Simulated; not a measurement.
# PF (triplet): from Hartree-Fock to the top rungs at distance F1–P2 = 1.897 Å, 6-31G, part 2 of 2

Gaussian basis; 6-31G, core rule «outside noble gas», up to 6 orbitals frozen.

## Step 14: CASSCF and MRCISD+Q, 12 electrons in 8 orbitals

in.yaml reads:

```yaml
crystal:
  periodic: [false, false, false]
  atoms:
    - {symbol: F, position_ang: [0.000000, 0.000000, 0.000000]}
    - {symbol: P, position_ang: [0.000000, 0.000000, 1.897000]}
basis:
  gaussian: {orbitals: 6-31G}
magnetization: {spin_polarized: false, initial_magnetization: 2}
correlation: {method: fic_mrcisd_q, electrons: outside_noble_gas, active_space: {window: {electrons: 12, orbitals: 8}, shells: [{species: F, l: s, shell: 2}, {species: F, l: p, shell: 2}, {species: P, l: s, shell: 3}, {species: P, l: p, shell: 3}]}}
```

Command:

```
> dft run in.yaml --threads 1 --pin off --events-out ev --progress --plain --max-ram 2393MiB
```

The log of the run, cut to the lines that bear on the results:

```text
Functional definition: HF
  name "HF"
  cite "Fock, Z. Phys. 61, 126 (1930) doi:10.1007/BF01340294"
  parent pbe
[...]
385 factors; integrals over basis functions are off by at most 2.7e-8 eV
[...]
mean field -11975.12697348 eV, -440.0777992429 hartree, gradient 3.0e-6 eV, S^2 2.000000; 0 other end points of the search recorded, 0 dependent functions left out
reference -11975.12697348 eV, -440.0777992429 hartree; 13, 11 occupied and 9, 11 virtual orbitals, 385 factors
state -11976.33051838 eV, -440.1220287021 hartree
contracted CI cycle   1: correlation 0.00000000 eV, 0.0000000000 hartree, residual 1.91e1 eV
contracted CI cycle   2: correlation -3.10684635 eV, -0.1141744975 hartree, residual 4.04e0 eV
contracted CI cycle   3: correlation -3.28267079 eV, -0.1206359264 hartree, residual 1.04e0 eV
contracted CI cycle   4: correlation -3.29488186 eV, -0.1210846752 hartree, residual 2.15e-1 eV
contracted CI cycle   5: correlation -3.29537516 eV, -0.1211028035 hartree, residual 6.15e-2 eV
contracted CI cycle   6: correlation -3.29541759 eV, -0.1211043628 hartree, residual 1.15e-2 eV
contracted CI cycle   7: correlation -3.29541919 eV, -0.1211044216 hartree, residual 2.43e-3 eV
contracted CI cycle   8: correlation -3.29541926 eV, -0.1211044240 hartree, residual 5.05e-4 eV
state -11976.33051838 eV, -440.1220287021 hartree; corrected -11979.74649845 eV, -440.2475636541 hartree
Total energy: -11979.74649845 eV, -440.2475636541 hartree
Checks for a lower state left out: starts, orbital_swaps
```

Wall time 0.9 s (1 thread of Arm Neoverse V2, shared host).

From the report: 192 determinants; active occupations 2.00, 2.00, 1.99, 1.99, 1.93, 1.01, 1.01, 0.07.

## Step 15: CASSCF and MRCISD+Q(relaxed), 12 electrons in 8 orbitals

in.yaml reads:

```yaml
crystal:
  periodic: [false, false, false]
  atoms:
    - {symbol: F, position_ang: [0.000000, 0.000000, 0.000000]}
    - {symbol: P, position_ang: [0.000000, 0.000000, 1.897000]}
basis:
  gaussian: {orbitals: 6-31G}
magnetization: {spin_polarized: false, initial_magnetization: 2}
correlation: {method: fic_mrcisd_q_relaxed, electrons: outside_noble_gas, active_space: {window: {electrons: 12, orbitals: 8}, shells: [{species: F, l: s, shell: 2}, {species: F, l: p, shell: 2}, {species: P, l: s, shell: 3}, {species: P, l: p, shell: 3}]}}
```

Launched as before.

The log of the run, cut to the lines that bear on the results:

```text
Functional definition: HF
  name "HF"
  cite "Fock, Z. Phys. 61, 126 (1930) doi:10.1007/BF01340294"
  parent pbe
[...]
385 factors; integrals over basis functions are off by at most 2.7e-8 eV
[...]
mean field -11975.12697348 eV, -440.0777992429 hartree, gradient 3.0e-6 eV, S^2 2.000000; 0 other end points of the search recorded, 0 dependent functions left out
reference -11975.12697348 eV, -440.0777992429 hartree; 13, 11 occupied and 9, 11 virtual orbitals, 385 factors
state -11976.33051838 eV, -440.1220287021 hartree
contracted CI cycle   1: correlation 0.00000000 eV, 0.0000000000 hartree, residual 1.91e1 eV
contracted CI cycle   2: correlation -3.10684635 eV, -0.1141744975 hartree, residual 4.33e0 eV
contracted CI cycle   3: correlation -3.30930887 eV, -0.1216148579 hartree, residual 1.54e0 eV
contracted CI cycle   4: correlation -3.33790928 eV, -0.1226659036 hartree, residual 4.44e-1 eV
contracted CI cycle   5: correlation -3.34044698 eV, -0.1227591624 hartree, residual 1.82e-1 eV
contracted CI cycle   6: correlation -3.34090435 eV, -0.1227759703 hartree, residual 7.08e-2 eV
contracted CI cycle   7: correlation -3.34097938 eV, -0.1227787276 hartree, residual 3.94e-2 eV
contracted CI cycle   8: correlation -3.34100387 eV, -0.1227796276 hartree, residual 1.67e-2 eV
contracted CI cycle   9: correlation -3.34100824 eV, -0.1227797881 hartree, residual 6.65e-3 eV
contracted CI cycle  10: correlation -3.34100891 eV, -0.1227798129 hartree, residual 2.48e-3 eV
contracted CI cycle  11: correlation -3.34100902 eV, -0.1227798169 hartree, residual 1.00e-3 eV
state -11976.33051838 eV, -440.1220287021 hartree; corrected -11979.79667760 eV, -440.2494077041 hartree
Total energy: -11979.79667760 eV, -440.2494077041 hartree
Checks for a lower state left out: starts, orbital_swaps
```

Wall time 1.4 s (1 thread of Arm Neoverse V2, shared host).

From the report: 192 determinants; active occupations 2.00, 2.00, 1.99, 1.99, 1.93, 1.01, 1.01, 0.07.

## Step 16: CASSCF and NEVPT2, 12 electrons in 8 orbitals

in.yaml reads:

```yaml
crystal:
  periodic: [false, false, false]
  atoms:
    - {symbol: F, position_ang: [0.000000, 0.000000, 0.000000]}
    - {symbol: P, position_ang: [0.000000, 0.000000, 1.897000]}
basis:
  gaussian: {orbitals: 6-31G}
magnetization: {spin_polarized: false, initial_magnetization: 2}
correlation: {method: sc_nevpt2, electrons: outside_noble_gas, active_space: {window: {electrons: 12, orbitals: 8}, shells: [{species: F, l: s, shell: 2}, {species: F, l: p, shell: 2}, {species: P, l: s, shell: 3}, {species: P, l: p, shell: 3}]}}
```

Same command.

The log of the run:

```text
Functional definition: HF
  name "HF"
  cite "Fock, Z. Phys. 61, 126 (1930) doi:10.1007/BF01340294"
  parent pbe
  exchange = exact_x
  correlation = 0
385 factors; integrals over basis functions are off by at most 2.7e-8 eV
mean field evaluation 1: about -11973.3429 eV, gradient 2.6e1 eV
mean field evaluation 2: about -11973.3452 eV, gradient 2.6e1 eV
mean field evaluation 4: about -11975.0873 eV, gradient 2.3e0 eV
mean field evaluation 8: about -11975.1265 eV, gradient 3.2e-1 eV
mean field -11975.12697348 eV, -440.0777992429 hartree, gradient 3.0e-6 eV, S^2 2.000000; 0 other end points of the search recorded, 0 dependent functions left out
reference -11975.12697348 eV, -440.0777992429 hartree; 13, 11 occupied and 9, 11 virtual orbitals, 385 factors
state -11976.33051838 eV, -440.1220287021 hartree
state -11976.33051838 eV, -440.1220287021 hartree; corrected -11979.32627433 eV, -440.2321207027 hartree
Total energy: -11979.32627433 eV, -440.2321207027 hartree
Checks for a lower state left out: starts, orbital_swaps
```

Wall time 0.33 s (1 thread of Arm Neoverse V2, shared host).

From the report: 192 determinants; active occupations 2.00, 2.00, 1.99, 1.99, 1.93, 1.01, 1.01, 0.07.

## Step 17: Full CI

in.yaml reads:

```yaml
crystal:
  periodic: [false, false, false]
  atoms:
    - {symbol: F, position_ang: [0.000000, 0.000000, 0.000000]}
    - {symbol: P, position_ang: [0.000000, 0.000000, 1.897000]}
basis:
  gaussian: {orbitals: 6-31G}
magnetization: {spin_polarized: false, initial_magnetization: 2}
correlation: {method: fci, electrons: outside_noble_gas}
```

The command is unchanged.

The log of the run:

```text
Functional definition: HF
  name "HF"
  cite "Fock, Z. Phys. 61, 126 (1930) doi:10.1007/BF01340294"
  parent pbe
  exchange = exact_x
  correlation = 0
385 factors; integrals over basis functions are off by at most 2.7e-8 eV
mean field evaluation 1: about -11973.3429 eV, gradient 2.6e1 eV
mean field evaluation 2: about -11973.3452 eV, gradient 2.6e1 eV
mean field evaluation 4: about -11975.0873 eV, gradient 2.3e0 eV
mean field evaluation 8: about -11975.1265 eV, gradient 3.2e-1 eV
mean field -11975.12697348 eV, -440.0777992429 hartree, gradient 3.0e-6 eV, S^2 2.000000; 0 other end points of the search recorded, 0 dependent functions left out
mean field evaluation 16: about -11973.6664 eV, gradient 1.7e1 eV
6 core orbitals not correlated: weight in the atoms' cores, before any rotation towards them, 1.000 or more for the frozen orbitals, at most 0.000 for the correlated occupied ones
reference -11975.12697348 eV, -440.0777992429 hartree; 7, 5 occupied and 9, 11 virtual orbitals, 385 factors
state -11979.82935690 eV, -440.2506086460 hartree
Total energy: -11979.82935690 eV, -440.2506086460 hartree
```

Wall time 5.1 min (1 thread of Arm Neoverse V2, shared host); peak memory 1.7 GiB.

From the report: 16,028,928 determinants, symmetry A2.

## Step 18: How many determinants matter

Natural occupations of the FCI state about the gap (report; correlated orbitals 3 to 12): 1.977, 1.977, 1.934, 1.004, 1.004, 0.071, 0.016, 0.016, 0.010, 0.006. The count of effectively unpaired electrons, Σ n²(2 − n)², is 2.04; a single determinant of this spin has 2.

## Step 19: The ladder

The yardstick is full CI for this spin, exact in this basis with these frozen cores. Rows without a time are mean-field rows or come out of runs for another level: lower rungs of the coupled-cluster runs, CASSCF and MRCISD of the multireference runs, or the Hartree-Fock search.

Differences are taken before rounding.

| method | energy from the lowest ROHF (meV) | from FCI (meV) | time |
| --- | --- | --- | --- |
| ROHF | 0.0 | +4702.5 |  |
| UHF | -72.8 | +4629.7 |  |
| RMP2 | -4435.4 | +267.1 |  |
| UMP2 | -4435.6 | +266.9 |  |
| CISD | -4347.5 | +355.0 | 0.75 s |
| RCCSD | -4572.9 | +129.6 |  |
| UCCSD | -4574.9 | +127.6 |  |
| RCCSD(T) | -4670.3 | +32.2 | 0.33 s |
| UCCSD(T) | -4668.9 | +33.6 | 0.33 s |
| BCCD(T) | -4673.6 | +28.9 | 0.42 s |
| RCCSDT | -4688.4 | +14.1 |  |
| UCCSDT | -4688.8 | +13.7 |  |
| CISDTQ | -4688.8 | +13.7 | 15 s |
| RCCSDT(Q) | -4702.3 | +0.2 | 3.6 s |
| UCCSDT(Q) | -4707.7 | -5.2 | 3 s |
| RCCSDTQ | -4702.5 | 0.0 | 47 s |
| UCCSDTQ | -4702.7 | -0.2 | 48 s |
| CASSCF pair | -873.0 | +3829.5 |  |
| NEVPT2 pair | -4433.3 | +269.2 | 0.18 s |
| MRCISD pair | -4436.5 | +266.0 |  |
| MRCISD+Q pair | -4626.5 | +76.0 | 0.51 s |
| CASSCF valence | -1203.7 | +3498.8 |  |
| NEVPT2 valence | -4199.4 | +503.1 | 0.33 s |
| MRCISD valence | -4499.1 | +203.4 |  |
| MRCISD+Q valence | -4619.7 | +82.9 | 0.9 s |
| MRCISD+Q(relaxed) valence | -4669.8 | +32.7 | 1.4 s |
| FCI | -4702.5 | 0 | 5.1 min |

Among the levels timed on like hardware and quicker than the yardstick, those that no quicker one beats, quickest first: NEVPT2 pair (0.18 s, +269.2 meV); RCCSD(T) (0.33 s, +32.2 meV); BCCD(T) (0.42 s, +28.9 meV); UCCSDT(Q) (3 s, -5.2 meV); RCCSDT(Q) (3.6 s, +0.2 meV); RCCSDTQ (47 s, 0.0 meV). Runs this short are mostly start-up, so their order is noise.

## Step 20: What came out

What follows sums up all 2 parts.

| quantity | value |
| --- | --- |
| FCI from the ROHF energy | -4.7025 eV |
| RMP2 from FCI | +267.1 meV |
| UMP2 from FCI | +266.9 meV |
| RCCSD from FCI | +129.6 meV |
| RCCSD(T) from FCI | +32.2 meV |
| UCCSD(T) from FCI | +33.6 meV |
| RCCSDT(Q) from FCI | +0.2 meV |
| UCCSDT(Q) from FCI | -5.2 meV |
| NEVPT2 pair from FCI | +269.2 meV |
| MRCISD+Q pair from FCI | +76.0 meV |
| NEVPT2 valence from FCI | +503.1 meV |
| levels within 1 kcal/mol (43 meV) | RCCSD(T), UCCSD(T), BCCD(T), RCCSDT, UCCSDT, CISDTQ, RCCSDT(Q), UCCSDT(Q), RCCSDTQ, UCCSDTQ, MRCISD+Q(relaxed) valence |
| T1 diagnostic | 0.027 |
| effectively unpaired electrons | 2.04 |

RCCSD(T) lands +32.2 meV from the yardstick (0.7 % of the correlation energy). One determinant dominates. Of the multireference levels listed MRCISD+Q(relaxed) valence comes nearest in total energy (+32.7 meV), which doesn't show that its space is the better one. These misses are within one basis, not against nature; the frozen cores of restricted and unrestricted runs differ, which can shift their rows.

Levels on UHF freeze UHF's core orbitals, full CI those of ROHF, so the U rows can settle a little off it for that reason alone.

With open shells the CI space here admits some higher excitations, so it is larger than plain CISD.
